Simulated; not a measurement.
# O⁴⁺ in [He] 2s2: an all-electron calculation

What are the levels of the oxygen ion O4+, how large are its shells, and how does its energy divide?

The numbers are computed with a radial shooting solver on a logarithmic mesh, Libxc functionals (non-relativistic Kohn-Sham, XLYP, spin-polarised, spherical densities, point nucleus), except any that are marked as measured or tabulated.

### 1 Starting point

```
element       : oxygen (Z = 8)
charge        : +4
electrons     : 4
configuration : [He] 2s2
```

Outer shells as boxes (Hund's rule):

O⁴⁺
```
[He] core
2s [↑↓]
```

### 2 The run

Input:

```text
Z 8
configuration [He] 2s2
relativity non-relativistic
functional xlyp
spin polarised
nucleus point
```

What does the calculation give?

**Answer**, as computed:

| quantity | value |
| --- | --- |
| total energy | -68.41314 hartree |
| exchange-correlation share of it | 8.93 % |
| −T/E | 0.9985 |
| highest occupied level | 2s, -102.68 eV |
| most extended occupied level | 2s up, <r> = 0.932 bohr |
| radius at density 0.001 e/bohr³ | 2.14 bohr |
| maxima of the radial density | 2 |
| ionisation energy, NIST | 113.90 (exp.) eV |

**Reading.** 2 principal shells are occupied and 2 maxima appear in the radial density. −T/E = 0.9985, near the virial value of 1. Minus the highest eigenvalue, 102.68 eV, is 90 % of the tabulated ionisation energy (113.90 eV). 

**Sources of the measured values.**

From NIST: ionisation energy of O⁴⁺ 113.899 eV.

Cost: the run behind this took 0.1 s on one thread (processor not recorded).
